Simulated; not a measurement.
# H2OF (doublet): one geometry, many settings at distance O1–H3 along a hydrogen transfer = 1.192 Å

What do other methods and options give for H2OF (doublet) at this geometry, and how long do they take?

Program: an electronic-structure code, Gaussian basis. Level of theory: the settings change from run to run. These are calculated values, not measurements.

3 further runs of the same task are left out: 2 that didn't finish, 1 set aside as unsound or not needed.

## (1) What is computed

The geometry derives from fragments relaxed apart (PBE0/def2-TZVP) and kept rigid, so it is no stationary point. A hydrogen atom is moved between rigid fragments.

4 atoms, charge 0, spin multiplicity 2.

Atoms are counted from 1 here; the program's logs count them from 0.

Bond lengths: O1–H2 0.960 Å, O1–H3 1.192 Å, H3–F4 0.900 Å. Angles: H2–O1–H3 105.1°, O1–H3–F4 180.0°.

## (2) NEVPT2(7,4)/cc-pVDZ

in.yaml

```yaml
crystal:
  periodic: [false, false, false]
  atoms:
    - {symbol: O, position_ang: [-1.099454, -0.025232, 0.000000]}
    - {symbol: H, position_ang: [-1.348763, 0.901344, 0.000000]}
    - {symbol: H, position_ang: [0.092546, -0.025232, 0.000000]}
    - {symbol: F, position_ang: [0.992546, -0.025232, 0.000000]}
basis:
  gaussian: {orbitals: cc-pVDZ}
magnetization: {spin_polarized: false, initial_magnetization: 1}
correlation: {method: sc_nevpt2, electrons: all, active_space: {window: {electrons: 7, orbitals: 4}}}
```

Run with:

```bash
dft run in.yaml --threads 1 --pin off --events-out ev --progress --plain --max-ram 2393MiB
```

Log:

```text
Functional definition: HF
  name "HF"
  cite "Fock, Z. Phys. 61, 126 (1930) doi:10.1007/BF01340294"
  parent pbe
  exchange = exact_x
  correlation = 0
343 factors; integrals over basis functions are off by at most 1.5e-3 eV
mean field evaluation 1: about -4770.6832 eV, gradient 2.9e1 eV
mean field evaluation 2: about -4770.7022 eV, gradient 2.9e1 eV
mean field evaluation 4: about -4772.1674 eV, gradient 1.8e0 eV
mean field evaluation 8: about -4772.1824 eV, gradient 2.1e-1 eV
mean field evaluation 16: about -4765.6722 eV, gradient 4.3e1 eV
mean field evaluation 32: about -4772.0410 eV, gradient 1.2e0 eV
mean field evaluation 64: about -4771.9133 eV, gradient 1.5e-6 eV
mean field -4772.18264729 eV, -175.3744775864 hartree, gradient 2.6e-6 eV, S^2 0.750000; 6 other end points of the search recorded, 0 dependent functions left out
reference -4772.18264729 eV, -175.3744775864 hartree; 10, 9 occupied and 28, 29 virtual orbitals, 343 factors
state -4772.18264729 eV, -175.3744775864 hartree
state -4772.18264729 eV, -175.3744775864 hartree; corrected -4781.70470585 eV, -175.7244067839 hartree
WARN: 3 active orbitals are nearly empty or full. The corrections depend on them more than the energy does, and are more stable in an active space without them
Total energy: -4781.70470585 eV, -175.7244067839 hartree
```

It took 0.63 s on 1 thread of Intel Xeon Platinum 8488C, shared host.

From the report: 2 determinants; active occupations 2.00, 2.00, 2.00, 1.00. The report marks this result as in doubt.

## (3) HF/6-31G*

in.yaml, as its differences from that of step 2:

```diff
@@ -8,4 +8,5 @@
 basis:
-  gaussian: {orbitals: cc-pVDZ}
+  gaussian: {orbitals: "6-31G*"}
 magnetization: {spin_polarized: false, initial_magnetization: 1}
-correlation: {method: sc_nevpt2, electrons: all, active_space: {window: {electrons: 7, orbitals: 4}}}
+hamiltonian: {xc: hf}
+output: {forces: true, orbitals: {seedname: orbitals}}
```

The command is unchanged.

Log (excerpt; [...] marks lines left out):

```text
Functional definition: HF
  name "HF"
  cite "Fock, Z. Phys. 61, 126 (1930) doi:10.1007/BF01340294"
  parent pbe
[...]
314 factors; integrals over basis functions are off by at most 6.7e-4 eV
[...]
mean field -4771.32932195 eV, -175.3431184587 hartree, gradient 1.3e-5 eV, S^2 0.750000; 3 other end points of the search recorded, 0 dependent functions left out
[...]
reference -4771.32932195 eV, -175.3431184587 hartree; 10, 9 occupied and 24, 25 virtual orbitals, 314 factors
Total energy: -4771.32932195 eV, -175.3431184587 hartree
Atom 0 at    -1.099454    -0.025232     0.000000 Å, force    -5.668164     0.175327     0.000000 eV/Å
Atom 1 at    -1.348763     0.901344     0.000000 Å, force    -0.251015     0.100245     0.000000 eV/Å
Atom 2 at     0.092546    -0.025232     0.000000 Å, force     0.473857    -0.409894    -0.000000 eV/Å
Atom 3 at     0.992546    -0.025232     0.000000 Å, force     5.445322     0.134322     0.000000 eV/Å
Dipole moment:    -0.751957     0.403963     0.000000 e Å
```

Wall time 0.27 s (1 thread of Intel Xeon Platinum 8488C, shared host).

## (4) CCSD on UHF/cc-pVDZ

in.yaml, as its differences from that of step 3:

```diff
@@ -8,5 +8,4 @@
 basis:
-  gaussian: {orbitals: "6-31G*"}
-magnetization: {spin_polarized: false, initial_magnetization: 1}
-hamiltonian: {xc: hf}
-output: {forces: true, orbitals: {seedname: orbitals}}
+  gaussian: {orbitals: cc-pVDZ}
+magnetization: {spin_polarized: true, initial_magnetization: 1}
+correlation: {method: ccsd, electrons: valence}
```

The command is unchanged.

Log (excerpt; [...] marks lines left out):

```text
Functional definition: HF
  name "HF"
  cite "Fock, Z. Phys. 61, 126 (1930) doi:10.1007/BF01340294"
  parent pbe
[...]
343 factors; integrals over basis functions are off by at most 1.5e-3 eV
[...]
mean field -4772.29366414 eV, -175.3785573804 hartree, gradient 8.3e-6 eV, S^2 0.755061; 6 other end points of the search recorded, 0 dependent functions left out
determinant -4772.29366414 eV, -175.3785573804 hartree, with singles and doubles -4782.46434689 eV, -175.7523230774 hartree
determinant -4772.06987582 eV, -175.3703333114 hartree, with singles and doubles -4782.42568774 eV, -175.7509023798 hartree
determinant -4772.29366414 eV, -175.3785573804 hartree, with singles and doubles -4782.46663794 eV, -175.7524072718 hartree
determinant -4772.06987582 eV, -175.3703333114 hartree, with singles and doubles -4782.42711237 eV, -175.7509547341 hartree
2 core orbitals not correlated: weight in the atoms' cores, before any rotation towards them, 1.000 or more for the frozen orbitals, at most 0.000 for the correlated occupied ones
reference -4772.29366414 eV, -175.3785573804 hartree; 8, 7 occupied and 28, 29 virtual orbitals, 343 factors
second order -9.65565055 eV of doubles, -0.00000000 eV of singles
cycle   1  -10.17297659 eV  change   -2.8e-6 eV  update   1.8e-6
Total energy: -4782.46664074 eV, -175.7524073748 hartree
```

It took 2.2 s on 1 thread of Intel Xeon Platinum 8488C, shared host.

From the report: ⟨S²⟩ of the determinant 0.755 (pure doublet: 0.75); correlation -10.1730 eV; T1 0.013; largest double amplitude 0.04.

## (5) CASSCF(3,9)/cc-pVDZ

in.yaml, as its differences from that of step 4:

```diff
@@ -9,3 +9,4 @@
   gaussian: {orbitals: cc-pVDZ}
-magnetization: {spin_polarized: true, initial_magnetization: 1}
-correlation: {method: ccsd, electrons: valence}
+magnetization: {spin_polarized: false, initial_magnetization: 1}
+correlation: {active_space: {window: {electrons: 3, orbitals: 9}}}
+scf: {lower_state_search: full}
```

Launched as before.

Log (excerpt; [...] marks lines left out):

```text
Functional definition: HF
  name "HF"
  cite "Fock, Z. Phys. 61, 126 (1930) doi:10.1007/BF01340294"
  parent pbe
[...]
343 factors; integrals over basis functions are off by at most 1.5e-3 eV
[...]
mean field -4772.18264729 eV, -175.3744775864 hartree, gradient 2.6e-6 eV, S^2 0.750000; 11 other end points of the search recorded, 0 dependent functions left out
reference -4772.18264729 eV, -175.3744775864 hartree; 10, 9 occupied and 28, 29 virtual orbitals, 343 factors
state -4773.38211916 eV, -175.4185573644 hartree
[...]
the orbitals are reached from a further start. From the first start the search ends at -4772.86150790 eV, -175.3994252535 hartree
Total energy: -4773.38211916 eV, -175.4185573644 hartree
```

Wall time 7 s (1 thread of Intel Xeon Platinum 8488C, shared host).

From the report: 324 determinants; active occupations 1.97, 1.00, 0.02, 0.00, 0.00, 0.00, 0.00, 0.00, 0.00.

## (6) The runs in one table

Where basis and cores are those of an earlier UCCSDT(Q)/cc-pVDZ run (-4782.6157 eV), and the state is the same kind, the miss against it is given. † marks a result that the program doubts.

| level | correlated | functions | energy (eV) | from UCCSDT(Q) (meV) | time |
| --- | --- | --- | --- | --- | --- |
| NEVPT2(7,4)/cc-pVDZ † | all | 38 | -4781.7047 |  | 0.63 s |
| HF/6-31G* |  | 34 | -4771.3293 |  | 0.27 s |
| CCSD on UHF/cc-pVDZ | valence | 38 | -4782.4666 | 149.1 | 2.2 s |
| CASSCF(3,9)/cc-pVDZ |  | 38 | -4773.3821 | 9233.6 | 7 s |

## (7) Outcome

| quantity | value |
| --- | --- |
| runs | 4 |
| quickest | HF/6-31G*, 0.27 s |
| slowest | CASSCF(3,9)/cc-pVDZ, 7 s |

Total energies in different bases, with other cores or another treatment of relativity can't be set against each other. CASSCF(3,9)/cc-pVDZ took 26 times as long as HF/6-31G*; the jobs differ in more than the method. Hartree-Fock, CASSCF and CASCI lack dynamic correlation by design.
